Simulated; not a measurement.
With PBE in a plane-wave PAW code, CdSe in the zinc blende structure (F-43m) relaxes to a = 6.196 Å. Se has 4 nearest neighbours from 2.68 Å (tetrahedral); Cd has 4 nearest neighbours from 2.68 Å (tetrahedral). Its formation energy from the elements is -632 meV/atom, with no fitted shifts.

The Kohn–Sham gap is 0.49 eV (direct). The valence maximum lies at Γ and the conduction minimum at Γ. The electron mass is 0.052 mₑ (isotropic).

The bulk modulus is 44.7 GPa.

Measured, for comparison: gap (eV) 1.77 [0 K or low temperature; as given in arXiv:1206.3780] against 0.49 (no spin–orbit coupling); a (Å) 6.077 [room temperature; as given in arXiv:1206.3780] against 6.196. The calculation is for a static lattice.

Symmetry was held in the PBE relaxation. The references are the lowest solids computed at this level, not always the standard phases. Spin–orbit coupling is left out wherever it is not named.

Potentials: the later of the program's two PAW sets.
